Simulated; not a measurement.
# SiHO (doublet): PBE, BLYP, r2SCAN, B97M-V, PBE0, B3LYP, wB97M-V, B2PLYP over vertical spin and charge gaps, def2-QZVPP, part 2 of 3

Gaussian basis; def2-QZVPP, all electrons in the functionals, frozen cores in the correlation of double hybrids and RPA.

## Step 15: B97M-V, charge 0, quartet

File in.yaml:

```yaml
crystal:
  periodic: [false, false, false]
  atoms:
    - {symbol: Si, position_ang: [0.000000, 0.030957, 0.632254]}
    - {symbol: O, position_ang: [0.000000, -0.098798, -1.012863]}
    - {symbol: H, position_ang: [0.000000, 0.705682, -1.539731]}
basis:
  gaussian: {orbitals: "def2-QZVPP.json"}
magnetization: {spin_polarized: true, initial_magnetization: 3}
hamiltonian: {xc: {name: B97M-V}}
```

On the command line:

```
> dft run in.yaml --threads 2 --pin off --events-out ev --progress --plain --max-ram 24576MiB --backend cuda --devices 0, --max-vram 18GiB
```

What it wrote, shortened:

```text
Functional definition: B97M-V
  name "B97M-V"
  cite "Mardirossian & Head-Gordon, J. Chem. Phys. 142, 074111 (2015) doi:10.1063/1.4907719"
  cite "Becke, J. Chem. Phys. 107, 8554 (1997) doi:10.1063/1.475007"
  cite "Vydrov & Van Voorhis, J. Chem. Phys. 133, 244103 (2010) doi:10.1063/1.3521275"
  # Of w^i u^j: cxij and so on, Table III.
[...]
  gx(w, u) = cx00 + cx01*u + cx02*u^2 + (cx10 + cx11*u)*w
[...]
  gos(w, u) = cos00 + cos01*u + cos03*u^3 + cos10*w + cos32*w^3*u^2
[...]
      + integral(e_c_pw_mod_opposite_spin*gos(b97_w_opposite, b97_u_opposite)) + vv10(b, c)
597 factors; their error is unknown
[...]
mean field -9935.01607950 eV, -365.1051067259 hartree, gradient 4.9e-5 eV, S^2 3.752446; 0 other end points of the search recorded, 0 dependent functions left out
reference -9935.01613293 eV, -365.1051086895 hartree; 13, 10 occupied and 144, 147 virtual orbitals, 597 factors
Total energy: -9935.01613293 eV, -365.1051086895 hartree
```

It took 16 s on 1 × H100 (card shared with other runs) with 2 threads of AMD EPYC 7R13, shared host; peak host memory 0.82 GiB.

From the report: ⟨S²⟩ of the determinant 3.752 (pure quartet: 3.75).

From charge 0, doublet: +3.589 eV.

## Step 16: B97M-V, charge 1, singlet

Edit in.yaml of step 15 so:

```diff
@@ -8,3 +8,3 @@
   gaussian: {orbitals: "def2-QZVPP.json"}
-magnetization: {spin_polarized: true, initial_magnetization: 3}
+total_charge: 1
 hamiltonian: {xc: {name: B97M-V}}
```

The command is unchanged.

What it wrote, shortened:

```text
Functional definition: B97M-V
  name "B97M-V"
  cite "Mardirossian & Head-Gordon, J. Chem. Phys. 142, 074111 (2015) doi:10.1063/1.4907719"
  cite "Becke, J. Chem. Phys. 107, 8554 (1997) doi:10.1063/1.475007"
  cite "Vydrov & Van Voorhis, J. Chem. Phys. 133, 244103 (2010) doi:10.1063/1.3521275"
  # Of w^i u^j: cxij and so on, Table III.
[...]
  gx(w, u) = cx00 + cx01*u + cx02*u^2 + (cx10 + cx11*u)*w
[...]
  gos(w, u) = cos00 + cos01*u + cos03*u^3 + cos10*w + cos32*w^3*u^2
[...]
      + integral(e_c_pw_mod_opposite_spin*gos(b97_w_opposite, b97_u_opposite)) + vv10(b, c)
597 factors; their error is unknown
[...]
mean field -9931.60445326 eV, -364.9797317740 hartree, gradient 3.1e-5 eV, S^2 0.000000; 0 other end points of the search recorded, 0 dependent functions left out
reference -9931.60449698 eV, -364.9797333807 hartree; 11, 11 occupied and 146, 146 virtual orbitals, 597 factors
Total energy: -9931.60449698 eV, -364.9797333807 hartree
```

It took 10 s on 1 × H100 (card shared with other runs) with 2 threads of AMD EPYC 7R13, shared host; peak host memory 0.77 GiB.

From charge 0, doublet: +7.001 eV.

## Step 17: B97M-V, charge 1, triplet

Edit in.yaml of step 16 so:

```diff
@@ -9,2 +9,3 @@
 total_charge: 1
+magnetization: {spin_polarized: true, initial_magnetization: 2}
 hamiltonian: {xc: {name: B97M-V}}
```

The command is unchanged.

What it wrote, shortened:

```text
Functional definition: B97M-V
  name "B97M-V"
  cite "Mardirossian & Head-Gordon, J. Chem. Phys. 142, 074111 (2015) doi:10.1063/1.4907719"
  cite "Becke, J. Chem. Phys. 107, 8554 (1997) doi:10.1063/1.475007"
  cite "Vydrov & Van Voorhis, J. Chem. Phys. 133, 244103 (2010) doi:10.1063/1.3521275"
  # Of w^i u^j: cxij and so on, Table III.
[...]
  gx(w, u) = cx00 + cx01*u + cx02*u^2 + (cx10 + cx11*u)*w
[...]
  gos(w, u) = cos00 + cos01*u + cos03*u^3 + cos10*w + cos32*w^3*u^2
[...]
      + integral(e_c_pw_mod_opposite_spin*gos(b97_w_opposite, b97_u_opposite)) + vv10(b, c)
597 factors; their error is unknown
[...]
mean field -9927.56893383 eV, -364.8314291705 hartree, gradient 2.3e-6 eV, S^2 2.004353; 7 other end points of the search recorded, 0 dependent functions left out
reference -9927.56898965 eV, -364.8314312216 hartree; 12, 10 occupied and 145, 147 virtual orbitals, 597 factors
Total energy: -9927.56898965 eV, -364.8314312216 hartree
```

It took 20 s on 1 × H100 (card shared with other runs) with 2 threads of AMD EPYC 7R13, shared host; peak host memory 0.83 GiB.

From the report: ⟨S²⟩ of the determinant 2.004 (pure triplet: 2.00).

From charge 0, doublet: +11.037 eV.

## Step 18: PBE0, charge 0, doublet

Edit in.yaml of step 17 so:

```diff
@@ -8,4 +8,4 @@
   gaussian: {orbitals: "def2-QZVPP.json"}
-total_charge: 1
-magnetization: {spin_polarized: true, initial_magnetization: 2}
-hamiltonian: {xc: {name: B97M-V}}
+magnetization: {spin_polarized: true, initial_magnetization: 1}
+hamiltonian: {xc: {name: PBE0}}
+output: {orbitals: {seedname: orbitals}}
```

Same command.

What it wrote, shortened:

```text
Functional definition: PBE0
  name "PBE0"
  cite "Adamo & Barone, J. Chem. Phys. 110, 6158 (1999) doi:10.1063/1.478522"
  cite "Perdew, Burke & Ernzerhof, Phys. Rev. Lett. 77, 3865 (1996) doi:10.1103/PhysRevLett.77.3865"
  parent pbe
[...]
617 factors; their error is unknown
[...]
mean field -9935.89036765 eV, -365.1372362229 hartree, gradient 1.0e-5 eV, S^2 0.758522; 1 other end points of the search recorded, 0 dependent functions left out
reference -9935.89039384 eV, -365.1372371851 hartree; 12, 11 occupied and 145, 146 virtual orbitals, 617 factors
Total energy: -9935.89039384 eV, -365.1372371851 hartree
```

It took 13 s on 1 × H100 (card shared with other runs) with 2 threads of AMD EPYC 7R13, shared host; peak host memory 0.79 GiB.

From the report: ⟨S²⟩ of the determinant 0.759 (pure doublet: 0.75).

## Step 19: PBE0, charge 0, quartet

Edit in.yaml of step 18 so:

```diff
@@ -8,3 +8,3 @@
   gaussian: {orbitals: "def2-QZVPP.json"}
-magnetization: {spin_polarized: true, initial_magnetization: 1}
+magnetization: {spin_polarized: true, initial_magnetization: 3}
 hamiltonian: {xc: {name: PBE0}}
```

Same command.

What it wrote, shortened:

```text
Functional definition: PBE0
  name "PBE0"
  cite "Adamo & Barone, J. Chem. Phys. 110, 6158 (1999) doi:10.1063/1.478522"
  cite "Perdew, Burke & Ernzerhof, Phys. Rev. Lett. 77, 3865 (1996) doi:10.1103/PhysRevLett.77.3865"
  parent pbe
[...]
617 factors; their error is unknown
[...]
mean field -9932.52768684 eV, -365.0136599822 hartree, gradient 4.5e-5 eV, S^2 3.752003; 0 other end points of the search recorded, 0 dependent functions left out
reference -9932.52771494 eV, -365.0136610149 hartree; 13, 10 occupied and 144, 147 virtual orbitals, 617 factors
Total energy: -9932.52771494 eV, -365.0136610149 hartree
```

It took 15 s on 1 × H100 (card shared with other runs) with 2 threads of AMD EPYC 7R13, shared host; peak host memory 0.79 GiB.

From the report: ⟨S²⟩ of the determinant 3.752 (pure quartet: 3.75).

From charge 0, doublet: +3.363 eV.

## Step 20: PBE0, charge 1, singlet

Edit in.yaml of step 19 so:

```diff
@@ -8,3 +8,3 @@
   gaussian: {orbitals: "def2-QZVPP.json"}
-magnetization: {spin_polarized: true, initial_magnetization: 3}
+total_charge: 1
 hamiltonian: {xc: {name: PBE0}}
```

Launched as before.

What it wrote, shortened:

```text
Functional definition: PBE0
  name "PBE0"
  cite "Adamo & Barone, J. Chem. Phys. 110, 6158 (1999) doi:10.1063/1.478522"
  cite "Perdew, Burke & Ernzerhof, Phys. Rev. Lett. 77, 3865 (1996) doi:10.1103/PhysRevLett.77.3865"
  parent pbe
[...]
617 factors; their error is unknown
[...]
mean field -9928.73911637 eV, -364.8744325853 hartree, gradient 9.6e-6 eV, S^2 0.000000; 0 other end points of the search recorded, 0 dependent functions left out
reference -9928.73913888 eV, -364.8744334127 hartree; 11, 11 occupied and 146, 146 virtual orbitals, 617 factors
Total energy: -9928.73913888 eV, -364.8744334127 hartree
```

It took 7 s on 1 × H100 (card shared with other runs) with 2 threads of AMD EPYC 7R13, shared host; peak host memory 0.78 GiB.

From charge 0, doublet: +7.151 eV.

## Step 21: PBE0, charge 1, triplet

Edit in.yaml of step 20 so:

```diff
@@ -9,2 +9,3 @@
 total_charge: 1
+magnetization: {spin_polarized: true, initial_magnetization: 2}
 hamiltonian: {xc: {name: PBE0}}
```

Launched as before.

What it wrote, shortened:

```text
Functional definition: PBE0
  name "PBE0"
  cite "Adamo & Barone, J. Chem. Phys. 110, 6158 (1999) doi:10.1063/1.478522"
  cite "Perdew, Burke & Ernzerhof, Phys. Rev. Lett. 77, 3865 (1996) doi:10.1103/PhysRevLett.77.3865"
  parent pbe
[...]
617 factors; their error is unknown
[...]
mean field -9924.91263582 eV, -364.7338120190 hartree, gradient 5.0e-6 eV, S^2 2.005294; 1 other end points of the search recorded, 0 dependent functions left out
reference -9924.91266460 eV, -364.7338130765 hartree; 12, 10 occupied and 145, 147 virtual orbitals, 617 factors
Total energy: -9924.91266460 eV, -364.7338130765 hartree
```

Run time: 12 s. Hardware: 1 × H100 (card shared with other runs) with 2 threads of AMD EPYC 7R13, shared host; peak host memory 0.78 GiB.

From the report: ⟨S²⟩ of the determinant 2.005 (pure triplet: 2.00).

From charge 0, doublet: +10.978 eV.

## Step 22: B3LYP, charge 0, doublet

Edit in.yaml of step 21 so:

```diff
@@ -8,5 +8,3 @@
   gaussian: {orbitals: "def2-QZVPP.json"}
-total_charge: 1
-magnetization: {spin_polarized: true, initial_magnetization: 2}
-hamiltonian: {xc: {name: PBE0}}
-output: {orbitals: {seedname: orbitals}}
+magnetization: {spin_polarized: true, initial_magnetization: 1}
+hamiltonian: {xc: {name: B3LYP}}
```

Same command.

What it wrote, shortened:

```text
Functional definition: B3LYP
  name "B3LYP"
  cite "Stephens, Devlin, Chabalowski & Frisch, J. Phys. Chem. 98, 11623 (1994) doi:10.1021/j100096a001"
  cite "Becke, Phys. Rev. A 38, 3098 (1988) doi:10.1103/PhysRevA.38.3098"
  cite "Lee, Yang & Parr, Phys. Rev. B 37, 785 (1988) doi:10.1103/PhysRevB.37.785"
  cite "Vosko, Wilk & Nusair, Can. J. Phys. 58, 1200 (1980) doi:10.1139/p80-159"
[...]
612 factors; their error is unknown
[...]
mean field -9942.07852556 eV, -365.3646468315 hartree, gradient 5.9e-6 eV, S^2 0.755706; 1 other end points of the search recorded, 0 dependent functions left out
reference -9942.07870926 eV, -365.3646535822 hartree; 12, 11 occupied and 145, 146 virtual orbitals, 612 factors
Total energy: -9942.07870926 eV, -365.3646535822 hartree
```

Wall time 13 s (1 × H100 (card shared with other runs) with 2 threads of AMD EPYC 7R13, shared host); peak host memory 0.79 GiB.

From the report: ⟨S²⟩ of the determinant 0.756 (pure doublet: 0.75).

## Step 23: B3LYP, charge 0, quartet

Edit in.yaml of step 22 so:

```diff
@@ -8,3 +8,3 @@
   gaussian: {orbitals: "def2-QZVPP.json"}
-magnetization: {spin_polarized: true, initial_magnetization: 1}
+magnetization: {spin_polarized: true, initial_magnetization: 3}
 hamiltonian: {xc: {name: B3LYP}}
```

Same command.

What it wrote, shortened:

```text
Functional definition: B3LYP
  name "B3LYP"
  cite "Stephens, Devlin, Chabalowski & Frisch, J. Phys. Chem. 98, 11623 (1994) doi:10.1021/j100096a001"
  cite "Becke, Phys. Rev. A 38, 3098 (1988) doi:10.1103/PhysRevA.38.3098"
  cite "Lee, Yang & Parr, Phys. Rev. B 37, 785 (1988) doi:10.1103/PhysRevB.37.785"
  cite "Vosko, Wilk & Nusair, Can. J. Phys. 58, 1200 (1980) doi:10.1139/p80-159"
[...]
612 factors; their error is unknown
[...]
mean field -9938.38544429 eV, -365.2289285982 hartree, gradient 2.5e-5 eV, S^2 3.752272; 0 other end points of the search recorded, 0 dependent functions left out
reference -9938.38562822 eV, -365.2289353574 hartree; 13, 10 occupied and 144, 147 virtual orbitals, 612 factors
Total energy: -9938.38562822 eV, -365.2289353574 hartree
```

Wall time 19 s (1 × H100 (card shared with other runs) with 2 threads of AMD EPYC 7R13, shared host); peak host memory 0.79 GiB.

From the report: ⟨S²⟩ of the determinant 3.752 (pure quartet: 3.75).

From charge 0, doublet: +3.693 eV.

## Step 24: B3LYP, charge 1, singlet

Edit in.yaml of step 23 so:

```diff
@@ -8,3 +8,3 @@
   gaussian: {orbitals: "def2-QZVPP.json"}
-magnetization: {spin_polarized: true, initial_magnetization: 3}
+total_charge: 1
 hamiltonian: {xc: {name: B3LYP}}
```

The command is unchanged.

What it wrote, shortened:

```text
Functional definition: B3LYP
  name "B3LYP"
  cite "Stephens, Devlin, Chabalowski & Frisch, J. Phys. Chem. 98, 11623 (1994) doi:10.1021/j100096a001"
  cite "Becke, Phys. Rev. A 38, 3098 (1988) doi:10.1103/PhysRevA.38.3098"
  cite "Lee, Yang & Parr, Phys. Rev. B 37, 785 (1988) doi:10.1103/PhysRevB.37.785"
  cite "Vosko, Wilk & Nusair, Can. J. Phys. 58, 1200 (1980) doi:10.1139/p80-159"
[...]
612 factors; their error is unknown
[...]
mean field -9934.98380270 eV, -365.1039205753 hartree, gradient 8.4e-5 eV, S^2 0.000000; 0 other end points of the search recorded, 0 dependent functions left out
reference -9934.98398323 eV, -365.1039272096 hartree; 11, 11 occupied and 146, 146 virtual orbitals, 612 factors
Total energy: -9934.98398323 eV, -365.1039272096 hartree
```

Run time: 7.5 s. Hardware: 1 × H100 (card shared with other runs) with 2 threads of AMD EPYC 7R13, shared host; peak host memory 0.77 GiB.

From charge 0, doublet: +7.095 eV.

## Step 25: B3LYP, charge 1, triplet

Edit in.yaml of step 24 so:

```diff
@@ -9,2 +9,3 @@
 total_charge: 1
+magnetization: {spin_polarized: true, initial_magnetization: 2}
 hamiltonian: {xc: {name: B3LYP}}
```

Launched as before.

What it wrote, shortened:

```text
Functional definition: B3LYP
  name "B3LYP"
  cite "Stephens, Devlin, Chabalowski & Frisch, J. Phys. Chem. 98, 11623 (1994) doi:10.1021/j100096a001"
  cite "Becke, Phys. Rev. A 38, 3098 (1988) doi:10.1103/PhysRevA.38.3098"
  cite "Lee, Yang & Parr, Phys. Rev. B 37, 785 (1988) doi:10.1103/PhysRevB.37.785"
  cite "Vosko, Wilk & Nusair, Can. J. Phys. 58, 1200 (1980) doi:10.1139/p80-159"
[...]
612 factors; their error is unknown
[...]
mean field -9930.93978078 eV, -364.9553055108 hartree, gradient 2.0e-6 eV, S^2 2.004264; 1 other end points of the search recorded, 0 dependent functions left out
reference -9930.93996862 eV, -364.9553124140 hartree; 12, 10 occupied and 145, 147 virtual orbitals, 612 factors
Total energy: -9930.93996862 eV, -364.9553124140 hartree
```

Wall time 12 s (1 × H100 (card shared with other runs) with 2 threads of AMD EPYC 7R13, shared host); peak host memory 0.8 GiB.

From the report: ⟨S²⟩ of the determinant 2.004 (pure triplet: 2.00).

From charge 0, doublet: +11.139 eV.

## Step 26: wB97M-V, charge 0, doublet

Edit in.yaml of step 25 so:

```diff
@@ -8,4 +8,4 @@
   gaussian: {orbitals: "def2-QZVPP.json"}
-total_charge: 1
-magnetization: {spin_polarized: true, initial_magnetization: 2}
-hamiltonian: {xc: {name: B3LYP}}
+magnetization: {spin_polarized: true, initial_magnetization: 1}
+hamiltonian: {xc: {name: wB97M-V}}
+output: {orbitals: {seedname: orbitals}}
```

Same command.

What it wrote, shortened:

```text
Functional definition: wB97M-V
  name "wB97M-V"
  cite "Mardirossian & Head-Gordon, J. Chem. Phys. 144, 214110 (2016) doi:10.1063/1.4952647"
  cite "Becke, J. Chem. Phys. 107, 8554 (1997) doi:10.1063/1.475007"
  cite "Vydrov & Van Voorhis, J. Chem. Phys. 133, 244103 (2010) doi:10.1063/1.3521275"
  # Of w^i u^j: cxij and so on, Table III.
[...]
  gx(w, u) = 1 - cx + cx01*u + cx10*w
[...]
      + integral(e_c_pw_mod_opposite_spin*gos(b97_w_opposite, b97_u_opposite)) + vv10(b, c)
597 factors; their error is unknown
131 factors; integrals over basis functions are off by at most 7.9e-5 eV
[...]
mean field -9940.34198510 eV, -365.3008301467 hartree, gradient 1.9e-5 eV, S^2 0.751974; 1 other end points of the search recorded, 0 dependent functions left out
reference -9940.34202191 eV, -365.3008314994 hartree; 12, 11 occupied and 145, 146 virtual orbitals, 597 factors
Total energy: -9940.34202191 eV, -365.3008314994 hartree
```

Wall time 16 s (1 × H100 (card shared with other runs) with 2 threads of AMD EPYC 7R13, shared host); peak host memory 0.85 GiB.

From the report: ⟨S²⟩ of the determinant 0.752 (pure doublet: 0.75).

(Part 2 of 3 ends here.)
